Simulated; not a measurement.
**SiP2 (singlet): correlated methods under varied settings**

Aim: run SiP2 (singlet) at one geometry under a spread of methods and options, and see what each costs and gives.

The runs use an electronic-structure code, Gaussian basis; the settings change from run to run.

15 further runs of the same task are left out: 4 that didn't finish, 11 set aside as unsound or not needed. Runs told in other sessions of the task aren't counted.

**1. The system**

The geometry is a PBE0/def2-TZVP stationary point (not a proven minimum).

3 atoms, charge 0, spin multiplicity 1.

Atoms are counted from 1 here; the program's logs count them from 0.

Bond lengths: P1–P2 2.051 Å, P1–Si3 2.217 Å, P2–Si3 2.217 Å. Angles: P2–P1–Si3 62.5°, P1–P2–Si3 62.5°, P1–Si3–P2 55.1°.

**2. MP2 on RHF/6-31G**

Contents of in.yaml:

```yaml
crystal:
  periodic: [false, false, false]
  atoms:
    - {symbol: P, position_ang: [0.000000, -1.025294, 0.613145]}
    - {symbol: P, position_ang: [0.000000, 1.025294, 0.613145]}
    - {symbol: Si, position_ang: [0.000000, 0.000000, -1.352400]}
basis:
  gaussian: {orbitals: 6-31G}
magnetization: {spin_polarized: false}
correlation: {method: mp2, electrons: all}
```

On the command line:

```console
$ dft run in.yaml --threads 1 --pin off --events-out ev --progress --plain --max-ram 2393MiB
```

The program printed:

```text
Functional definition: HF
  name "HF"
  cite "Fock, Z. Phys. 61, 126 (1930) doi:10.1007/BF01340294"
  parent pbe
  exchange = exact_x
  correlation = 0
420 factors; integrals over basis functions are off by at most 1.3e-4 eV
mean field evaluation 1: about -26400.2583 eV, gradient 7.2e0 eV
mean field evaluation 2: about -26400.2662 eV, gradient 7.2e0 eV
mean field evaluation 4: about -26400.5938 eV, gradient 9.3e-1 eV
mean field evaluation 8: about -26400.6014 eV, gradient 1.9e-2 eV
mean field evaluation 16: about -26394.2753 eV, gradient 3.6e-3 eV
mean field evaluation 32: about -26394.2711 eV, gradient 6.0e-2 eV
mean field -26400.60135781 eV, -970.2042049294 hartree, gradient 3.0e-6 eV, S^2 0.000000; 4 other end points of the search recorded, 0 dependent functions left out; unrestricted orbitals would lower it
reference -26400.60135781 eV, -970.2042049294 hartree; 22, 22 occupied and 17, 17 virtual orbitals, 420 factors
second order -4.79769399 eV of doubles, -0.00000000 eV of singles
Total energy: -26405.39905180 eV, -970.3805169314 hartree
```

Wall time 0.69 s (1 thread of Arm Neoverse V1, shared host).

**3. BCCD on RHF/STO-3G**

Changes to in.yaml since step 2:

```diff
@@ -7,4 +7,4 @@
 basis:
-  gaussian: {orbitals: 6-31G}
+  gaussian: {orbitals: STO-3G}
 magnetization: {spin_polarized: false}
-correlation: {method: mp2, electrons: all}
+correlation: {method: bccd, electrons: outside_noble_gas, diis_vectors: 1}
```

Same command.

The program printed:

```text
Functional definition: HF
  name "HF"
  cite "Fock, Z. Phys. 61, 126 (1930) doi:10.1007/BF01340294"
  parent pbe
  exchange = exact_x
  correlation = 0
289 factors; integrals over basis functions are off by at most 1.4e-5 eV
mean field evaluation 1: about -26104.9739 eV, gradient 5.9e0 eV
mean field evaluation 2: about -26104.9993 eV, gradient 5.9e0 eV
mean field evaluation 4: about -26105.1786 eV, gradient 5.1e-1 eV
mean field evaluation 8: about -26105.1811 eV, gradient 9.7e-7 eV
mean field evaluation 16: about -26097.7542 eV, gradient 2.3e-1 eV
mean field evaluation 32: about -26105.1787 eV, gradient 3.9e-1 eV
mean field evaluation 64: about -26097.7545 eV, gradient 1.8e-3 eV
mean field -26105.18112649 eV, -959.3477116710 hartree, gradient 1.7e-6 eV, S^2 0.000000; 4 other end points of the search recorded, 0 dependent functions left out; unrestricted orbitals would lower it
determinant -26105.18112649 eV, -959.3477116710 hartree, with singles and doubles -26109.49388906 eV, -959.5062027724 hartree
determinant -26097.75076295 eV, -959.0746508475 hartree, with singles and doubles -26101.57589961 eV, -959.2152220271 hartree
15 core orbitals not correlated: weight in the atoms' cores, before any rotation towards them, 1.000 or more for the frozen orbitals, at most 0.000 for the correlated occupied ones
reference -26105.18112649 eV, -959.3477116710 hartree; 7, 7 occupied and 5, 5 virtual orbitals, 289 factors
second order -4.09107976 eV of doubles, -0.00000000 eV of singles
cycle   1  -4.30562263 eV  change    7.1e-3 eV  update   7.8e-3
cycle   2  -4.30449708 eV  change    1.1e-3 eV  update   2.2e-3
cycle   3  -4.30516696 eV  change   -6.7e-4 eV  update   8.8e-4
cycle   4  -4.30540734 eV  change   -2.4e-4 eV  update   4.9e-4
cycle   5  -4.30597245 eV  change   -5.7e-4 eV  update   2.6e-4
cycle   6  -4.30588012 eV  change    9.2e-5 eV  update   8.6e-5
cycle   7  -4.30594055 eV  change   -6.0e-5 eV  update   4.9e-5
cycle   8  -4.30598706 eV  change   -4.7e-5 eV  update   2.7e-5
cycle   9  -4.30602735 eV  change   -4.0e-5 eV  update   1.2e-5
cycle  10  -4.30602075 eV  change    6.6e-6 eV  update   3.1e-6
WARN: the results are in doubt because among natural orbitals full CI differs from the method by -0.114 eV
Total energy: -26109.48714724 eV, -959.5059550151 hartree
In doubt: among natural orbitals full CI differs from the method by -0.114 eV
```

Run time: 0.48 s. Hardware: 1 thread of Arm Neoverse V1, shared host.

From the report: correlation -4.3060 eV; largest double amplitude 0.19. Mind the lines of doubt at the end of the log.

**4. BCCD/6-31G***

Contents of in.yaml:

```yaml
crystal:
  periodic: [false, false, false]
  atoms:
    - {symbol: P, position_ang: [0.000000, -1.025294, 0.613145]}
    - {symbol: P, position_ang: [0.000000, 1.025294, 0.613145]}
    - {symbol: Si, position_ang: [0.000000, 0.000000, -1.352400]}
basis:
  gaussian: {orbitals: "6-31G*"}
magnetization: {spin_polarized: true, initial_magnetization: 0}
hamiltonian: {xc: {name: B3LYP}}
correlation: {method: bccd, electrons: outside_noble_gas}
scf: {lower_state_search: off}
```

Launched as before.

The program printed:

```text
Functional definition: B3LYP
  name "B3LYP"
  cite "Stephens, Devlin, Chabalowski & Frisch, J. Phys. Chem. 98, 11623 (1994) doi:10.1021/j100096a001"
  cite "Becke, Phys. Rev. A 38, 3098 (1988) doi:10.1103/PhysRevA.38.3098"
  cite "Lee, Yang & Parr, Phys. Rev. B 37, 785 (1988) doi:10.1103/PhysRevB.37.785"
  cite "Vosko, Wilk & Nusair, Can. J. Phys. 58, 1200 (1980) doi:10.1139/p80-159"
  parameter a0 = 0.2
  parameter ax = 0.72
  parameter ac = 0.81
  exchange = (1 - a0 - ax)*slater_x + ax*b88_x + a0*exact_x
  correlation = (1 - ac)*vwn_rpa_c + ac*lyp_c
these checks for a lower state are left out or cut short: stability, starts, cluster_reference, orbital_swaps, neighbouring_geometries, increment
498 factors; integrals over basis functions are off by at most 7.5e-4 eV
mean field evaluation 1: about -26453.3048 eV, gradient 9.6e0 eV
mean field evaluation 2: about -26453.4326 eV, gradient 9.4e0 eV
mean field evaluation 4: about -26454.0546 eV, gradient 2.3e0 eV
mean field evaluation 8: about -26454.1025 eV, gradient 6.3e-3 eV
mean field evaluation 16: about -26454.1025 eV, gradient 3.3e-6 eV
mean field -26454.10252079 eV, -972.1703364043 hartree, gradient 3.3e-6 eV, S^2 0.000000; 0 other end points of the search recorded, 0 dependent functions left out
15 core orbitals not correlated: weight in the atoms' cores, before any rotation towards them, 1.000 or more for the frozen orbitals, at most 0.000 for the correlated occupied ones
reference -26403.41202522 eV, -970.3074950512 hartree; 7, 7 occupied and 35, 35 virtual orbitals, 498 factors
second order -8.19286605 eV of doubles, -0.22930393 eV of singles
cycle   1  -8.39874597 eV  change    1.4e-2 eV  update   1.0e-1
cycle   2  -8.71775886 eV  change   -3.2e-1 eV  update   3.3e-2
cycle   3  -8.80006085 eV  change   -8.2e-2 eV  update   1.3e-2
cycle   4  -8.80299879 eV  change   -2.9e-3 eV  update   4.4e-3
cycle   5  -8.80308690 eV  change   -8.8e-5 eV  update   1.9e-3
cycle   6  -8.80297208 eV  change    1.1e-4 eV  update   7.2e-4
cycle   7  -8.80293290 eV  change    3.9e-5 eV  update   2.7e-4
cycle   8  -8.80301573 eV  change   -8.3e-5 eV  update   8.6e-5
cycle   9  -8.80300040 eV  change    1.5e-5 eV  update   2.5e-5
cycle  10  -8.80299934 eV  change    1.1e-6 eV  update   9.0e-6
Total energy: -26412.21502456 eV, -970.6309993102 hartree
Checks for a lower state left out: stability, starts, cluster_reference, orbital_swaps, neighbouring_geometries, increment
```

It took 2.3 s on 1 thread of Arm Neoverse V1, shared host.

From the report: ⟨S²⟩ of the determinant 0.000 (pure singlet: 0.00); correlation -8.8030 eV; largest double amplitude 0.12.

**5. NEVPT4(SD)(2,5)/6-31G**

Contents of in.yaml:

```yaml
crystal:
  periodic: [false, false, false]
  atoms:
    - {symbol: P, position_ang: [0.000000, -1.025294, 0.613145]}
    - {symbol: P, position_ang: [0.000000, 1.025294, 0.613145]}
    - {symbol: Si, position_ang: [0.000000, 0.000000, -1.352400]}
basis:
  gaussian: {orbitals: 6-31G}
correlation: {method: fic_nevpt4_sd, electrons: outside_noble_gas, active_space: {window: {electrons: 2, orbitals: 5}}}
scf: {lower_state_search: off}
```

The command is unchanged.

The program printed:

```text
Functional definition: HF
  name "HF"
  cite "Fock, Z. Phys. 61, 126 (1930) doi:10.1007/BF01340294"
  parent pbe
  exchange = exact_x
  correlation = 0
these checks for a lower state are left out or cut short: stability, starts, cluster_reference, orbital_swaps, neighbouring_geometries, increment
420 factors; integrals over basis functions are off by at most 1.3e-4 eV
mean field evaluation 1: about -26400.2583 eV, gradient 7.2e0 eV
mean field evaluation 2: about -26400.2662 eV, gradient 7.2e0 eV
mean field evaluation 4: about -26400.5938 eV, gradient 9.3e-1 eV
mean field evaluation 8: about -26400.6014 eV, gradient 1.9e-2 eV
mean field -26400.60135781 eV, -970.2042049294 hartree, gradient 3.0e-6 eV, S^2 0.000000; 0 other end points of the search recorded, 0 dependent functions left out
reference -26400.60135781 eV, -970.2042049294 hartree; 22, 22 occupied and 17, 17 virtual orbitals, 420 factors
state -26401.09456052 eV, -970.2223297945 hartree
state -26401.09456052 eV, -970.2223297945 hartree; corrected -26405.47291353 eV, -970.3832312998 hartree
WARN: 1 active orbitals are nearly empty or full. The corrections depend on them more than the energy does, and are more stable in an active space without them
Total energy: -26405.47291353 eV, -970.3832312998 hartree
Checks for a lower state left out: stability, starts, cluster_reference, orbital_swaps, neighbouring_geometries, increment
```

It took 2.4 s on 1 thread of Arm Neoverse V1, shared host.

From the report: 7 determinants; active occupations 1.94, 0.04, 0.01, 0.01, 0.00. The report marks this result as in doubt.

**6. HF/cc-pVDZ**

Contents of in.yaml:

```yaml
crystal:
  periodic: [false, false, false]
  atoms:
    - {symbol: P, position_ang: [0.000000, -1.025294, 0.613145]}
    - {symbol: P, position_ang: [0.000000, 1.025294, 0.613145]}
    - {symbol: Si, position_ang: [0.000000, 0.000000, -1.352400]}
basis:
  gaussian: {orbitals: cc-pVDZ}
magnetization: {spin_polarized: false}
hamiltonian: {xc: hf}
output: {orbitals: {seedname: orbitals}}
```

Same command.

The program printed:

```text
Functional definition: HF
  name "HF"
  cite "Fock, Z. Phys. 61, 126 (1930) doi:10.1007/BF01340294"
  parent pbe
  exchange = exact_x
  correlation = 0
570 factors; integrals over basis functions are off by at most 1.2e-3 eV
mean field evaluation 1: about -26404.6612 eV, gradient 7.1e0 eV
mean field evaluation 2: about -26405.1118 eV, gradient 8.5e0 eV
mean field evaluation 4: about -26405.5709 eV, gradient 1.4e0 eV
mean field evaluation 8: about -26405.5914 eV, gradient 2.3e-4 eV
mean field evaluation 16: about -26398.2630 eV, gradient 3.7e0 eV
mean field -26405.59144744 eV, -970.3875873405 hartree, gradient 1.4e-5 eV, S^2 0.000000; 0 other end points of the search recorded, 0 dependent functions left out
reference -26405.59144744 eV, -970.3875873405 hartree; 22, 22 occupied and 32, 32 virtual orbitals, 570 factors
Total energy: -26405.59144744 eV, -970.3875873405 hartree
```

Wall time 0.51 s (1 thread of Arm Neoverse V1, shared host).

**7. CCSD/def2-mTZVP**

Changes to in.yaml since step 6:

```diff
@@ -7,5 +7,6 @@
 basis:
-  gaussian: {orbitals: cc-pVDZ}
+  gaussian: {orbitals: def2-mTZVP}
 magnetization: {spin_polarized: false}
-hamiltonian: {xc: hf}
-output: {orbitals: {seedname: orbitals}}
+hamiltonian: {xc: {name: r2SCAN}}
+correlation: {method: ccsd, electrons: valence}
+output: {forces: true}
```

Launched as before.

The program printed:

```text
Functional definition: r2SCAN
  name "r2SCAN"
  cite "Furness, Kaplan, Ning, Perdew & Sun, J. Phys. Chem. Lett. 11, 8208 (2020) doi:10.1021/acs.jpclett.0c02405"
  cite "Furness, Kaplan, Ning, Perdew & Sun, J. Phys. Chem. Lett. 11, 9248 (2020) doi:10.1021/acs.jpclett.0c03077"
  parent r2scan
  parameter k0 = 0.174
  parameter k1 = 0.065
  parameter a1 = 4.9479
  exchange = r2scan_x(k0 = k0, k1 = k1, a1 = a1)
  correlation = r2scan_c
527 factors; integrals over basis functions are off by at most 1.3e-3 eV
mean field evaluation 1: about -26451.2645 eV, gradient 1.6e1 eV
mean field evaluation 2: about -26451.2629 eV, gradient 1.6e1 eV
mean field evaluation 4: about -26452.0301 eV, gradient 5.4e0 eV
mean field evaluation 8: about -26452.1536 eV, gradient 1.2e-2 eV
mean field evaluation 16: about -26452.1536 eV, gradient 1.4e-6 eV
mean field -26452.15363094 eV, -972.0987160232 hartree, gradient 1.4e-6 eV, S^2 0.000000; 0 other end points of the search recorded, 0 dependent functions left out
15 core orbitals not correlated: weight in the atoms' cores, before any rotation towards them, 1.000 or more for the frozen orbitals, at most 0.000 for the correlated occupied ones
reference -26404.82181904 eV, -970.3593040187 hartree; 7, 7 occupied and 44, 44 virtual orbitals, 527 factors
second order -8.35340731 eV of doubles, -0.25770911 eV of singles
cycle   1  -8.46153927 eV  change    1.4e-1 eV  update   1.0e-1
cycle   2  -8.81896787 eV  change   -3.6e-1 eV  update   3.4e-2
cycle   3  -8.89942832 eV  change   -8.0e-2 eV  update   1.3e-2
cycle   4  -8.90057109 eV  change   -1.1e-3 eV  update   3.7e-3
cycle   5  -8.90191126 eV  change   -1.3e-3 eV  update   1.4e-3
cycle   6  -8.90170507 eV  change    2.1e-4 eV  update   5.6e-4
cycle   7  -8.90169524 eV  change    9.8e-6 eV  update   1.8e-4
cycle   8  -8.90173510 eV  change   -4.0e-5 eV  update   6.3e-5
cycle   9  -8.90172068 eV  change    1.4e-5 eV  update   1.8e-5
cycle  10  -8.90172083 eV  change   -1.6e-7 eV  update   6.0e-6
the calculation of the forces begins
Total energy: -26413.72353987 eV, -970.6864362254 hartree
Atom 0 at     0.000000    -1.025294     0.613145 Å, force     0.000000    -0.284166     0.082328 eV/Å
Atom 1 at     0.000000     1.025294     0.613145 Å, force     0.000000     0.284166     0.082328 eV/Å
Atom 2 at     0.000000     0.000000    -1.352400 Å, force    -0.000000    -0.000000    -0.164656 eV/Å
Dipole moment:     0.000000     0.000000    -0.109295 e Å
```

It took 8.5 s on 1 thread of Arm Neoverse V1, shared host.

From the report: correlation -8.9017 eV; T1 0.011; largest double amplitude 0.12. The orbitals are Kohn-Sham ones, so correlation energy and T1 don't compare with those on Hartree-Fock orbitals.

**8. CASSCF(14,9)/6-31G**

Contents of in.yaml:

```yaml
crystal:
  periodic: [false, false, false]
  atoms:
    - {symbol: P, position_ang: [0.000000, -1.025294, 0.613145]}
    - {symbol: P, position_ang: [0.000000, 1.025294, 0.613145]}
    - {symbol: Si, position_ang: [0.000000, 0.000000, -1.352400]}
basis:
  gaussian: {orbitals: 6-31G}
correlation: {active_space: {window: {electrons: 14, orbitals: 9}}}
output: {forces: true}
```

Launched as before.

The program printed:

```text
Functional definition: HF
  name "HF"
  cite "Fock, Z. Phys. 61, 126 (1930) doi:10.1007/BF01340294"
  parent pbe
  exchange = exact_x
  correlation = 0
420 factors; integrals over basis functions are off by at most 1.3e-4 eV
mean field evaluation 1: about -26400.2583 eV, gradient 7.2e0 eV
mean field evaluation 2: about -26400.2662 eV, gradient 7.2e0 eV
mean field evaluation 4: about -26400.5938 eV, gradient 9.3e-1 eV
mean field evaluation 8: about -26400.6014 eV, gradient 1.9e-2 eV
mean field evaluation 16: about -26394.2753 eV, gradient 3.6e-3 eV
mean field evaluation 32: about -26394.2711 eV, gradient 6.0e-2 eV
mean field -26400.60135781 eV, -970.2042049294 hartree, gradient 3.0e-6 eV, S^2 0.000000; 4 other end points of the search recorded, 0 dependent functions left out
reference -26400.60135781 eV, -970.2042049294 hartree; 22, 22 occupied and 17, 17 virtual orbitals, 420 factors
state -26402.09587668 eV, -970.2591274846 hartree
the calculation of the forces begins
Total energy: -26402.09587668 eV, -970.2591274846 hartree
Atom 0 at     0.000000    -1.025294     0.613145 Å, force    -0.000000    -4.242312     1.448372 eV/Å
Atom 1 at     0.000000     1.025294     0.613145 Å, force     0.000000     4.242312     1.448372 eV/Å
Atom 2 at     0.000000     0.000000    -1.352400 Å, force    -0.000000     0.000000    -2.896743 eV/Å
Dipole moment:    -0.000000    -0.000000    -0.274592 e Å
```

Wall time 6.5 s (1 thread of Arm Neoverse V1, shared host).

From the report: 1,296 determinants; active occupations 2.00, 2.00, 2.00, 2.00, 1.99, 1.96, 1.92, 0.09, 0.05.

**9. CASCI(2,6)/STO-3G**

Changes to in.yaml since step 8:

```diff
@@ -7,4 +7,5 @@
 basis:
-  gaussian: {orbitals: 6-31G}
-correlation: {active_space: {window: {electrons: 14, orbitals: 9}}}
+  gaussian: {orbitals: STO-3G}
+hamiltonian: {pseudopotentials: {relativity: none}}
+correlation: {active_space: {window: {electrons: 2, orbitals: 6}, fixed_orbitals: true}}
 output: {forces: true}
```

Same command.

The program printed:

```text
Functional definition: HF
  name "HF"
  cite "Fock, Z. Phys. 61, 126 (1930) doi:10.1007/BF01340294"
  parent pbe
  exchange = exact_x
  correlation = 0
289 factors; integrals over basis functions are off by at most 1.4e-5 eV
mean field evaluation 1: about -26104.9739 eV, gradient 5.9e0 eV
mean field evaluation 2: about -26104.9993 eV, gradient 5.9e0 eV
mean field evaluation 4: about -26105.1786 eV, gradient 5.1e-1 eV
mean field evaluation 8: about -26105.1811 eV, gradient 9.7e-7 eV
mean field evaluation 16: about -26097.7508 eV, gradient 9.4e-6 eV
mean field evaluation 32: about -26097.7508 eV, gradient 1.4e-2 eV
mean field -26105.18112649 eV, -959.3477116710 hartree, gradient 1.7e-6 eV, S^2 0.000000; 4 other end points of the search recorded, 0 dependent functions left out
reference -26105.18112649 eV, -959.3477116710 hartree; 22, 22 occupied and 5, 5 virtual orbitals, 289 factors
state -26105.53673247 eV, -959.3607799498 hartree
the calculation of the forces begins
Total energy: -26105.53673247 eV, -959.3607799498 hartree
Atom 0 at     0.000000    -1.025294     0.613145 Å, force     0.000000     2.579819    -1.135675 eV/Å
Atom 1 at     0.000000     1.025294     0.613145 Å, force     0.000000    -2.579819    -1.135675 eV/Å
Atom 2 at     0.000000     0.000000    -1.352400 Å, force    -0.000000     0.000000     2.271350 eV/Å
Dipole moment:     0.000000    -0.000000    -0.084332 e Å
```

Run time: 0.39 s. Hardware: 1 thread of Arm Neoverse V1, shared host.

From the report: 12 determinants; active occupations 1.96, 0.03, 0.00, 0.00, 0.00, 0.00.

**10. BCCD(T) on UHF/6-31G**

Contents of in.yaml:

```yaml
crystal:
  periodic: [false, false, false]
  atoms:
    - {symbol: P, position_ang: [0.000000, -1.025294, 0.613145]}
    - {symbol: P, position_ang: [0.000000, 1.025294, 0.613145]}
    - {symbol: Si, position_ang: [0.000000, 0.000000, -1.352400]}
basis:
  gaussian: {orbitals: 6-31G}
magnetization: {spin_polarized: true, initial_magnetization: 0}
correlation: {method: bccd_t, electrons: valence}
scf: {lower_state_search: off}
```

Same command.

The program printed:

```text
Functional definition: HF
  name "HF"
  cite "Fock, Z. Phys. 61, 126 (1930) doi:10.1007/BF01340294"
  parent pbe
  exchange = exact_x
  correlation = 0
these checks for a lower state are left out or cut short: stability, starts, cluster_reference, orbital_swaps, neighbouring_geometries, increment
420 factors; integrals over basis functions are off by at most 1.3e-4 eV
mean field evaluation 1: about -26400.2583 eV, gradient 5.1e0 eV
mean field evaluation 2: about -26400.2662 eV, gradient 5.1e0 eV
mean field evaluation 4: about -26400.5938 eV, gradient 6.6e-1 eV
mean field evaluation 8: about -26400.6014 eV, gradient 1.3e-2 eV
mean field -26400.60135781 eV, -970.2042049294 hartree, gradient 2.0e-6 eV, S^2 0.000000; 0 other end points of the search recorded, 0 dependent functions left out
15 core orbitals not correlated: weight in the atoms' cores, before any rotation towards them, 1.000 or more for the frozen orbitals, at most 0.000 for the correlated occupied ones
reference -26400.60135781 eV, -970.2042049294 hartree; 7, 7 occupied and 17, 17 virtual orbitals, 420 factors
second order -4.49509877 eV of doubles, -0.00000000 eV of singles
cycle   1  -4.61576165 eV  change   -1.2e-1 eV  update   8.5e-2
cycle   2  -4.78953025 eV  change   -1.7e-1 eV  update   2.9e-2
cycle   3  -4.83508877 eV  change   -4.6e-2 eV  update   1.4e-2
cycle   4  -4.83844288 eV  change   -3.4e-3 eV  update   5.6e-3
cycle   5  -4.83892126 eV  change   -4.8e-4 eV  update   2.2e-3
cycle   6  -4.83867097 eV  change    2.5e-4 eV  update   6.6e-4
cycle   7  -4.83870179 eV  change   -3.1e-5 eV  update   1.9e-4
cycle   8  -4.83874832 eV  change   -4.7e-5 eV  update   5.9e-5
cycle   9  -4.83875120 eV  change   -2.9e-6 eV  update   1.8e-5
cycle  10  -4.83875604 eV  change   -4.8e-6 eV  update   5.4e-6
perturbative correction -0.23668700 eV, -0.0086980867 hartree
Total energy: -26405.67680085 eV, -970.3907240206 hartree
Checks for a lower state left out: stability, starts, cluster_reference, orbital_swaps, neighbouring_geometries, increment
```

It took 0.9 s on 1 thread of Arm Neoverse V1, shared host.

From the report: ⟨S²⟩ of the determinant 0.000 (pure singlet: 0.00); correlation -5.0754 eV; largest double amplitude 0.13.

**11. The runs in one table**

 † marks a result that the program doubts.

| level | correlated | functions | energy (eV) | time |
| --- | --- | --- | --- | --- |
| MP2 on RHF/6-31G | all | 39 | -26405.3991 | 0.69 s |
| BCCD on RHF/STO-3G † | outside noble gas | 27 | -26109.4871 | 0.48 s |
| BCCD/6-31G* (on B3LYP orbitals) | outside noble gas | 57 | -26412.2150 | 2.3 s |
| NEVPT4(SD)(2,5)/6-31G † | outside noble gas | 39 | -26405.4729 | 2.4 s |
| HF/cc-pVDZ |  | 54 | -26405.5914 | 0.51 s |
| CCSD/def2-mTZVP (on r2SCAN orbitals) | valence | 66 | -26413.7235 | 8.5 s |
| CASSCF(14,9)/6-31G |  | 39 | -26402.0959 | 6.5 s |
| CASCI(2,6)/STO-3G |  | 27 | -26105.5367 | 0.39 s |
| BCCD(T) on UHF/6-31G | valence | 39 | -26405.6768 | 0.9 s |

**12. Outcome**

| quantity | value |
| --- | --- |
| runs | 9 |
| quickest | CASCI(2,6)/STO-3G, 0.39 s |
| slowest | CCSD/def2-mTZVP (on r2SCAN orbitals), 8.5 s |

**Reading.** Total energies in different bases, with other cores or another treatment of relativity can't be set against each other. CCSD/def2-mTZVP (on r2SCAN orbitals) took 22 times as long as CASCI(2,6)/STO-3G; the jobs differ in more than the method.
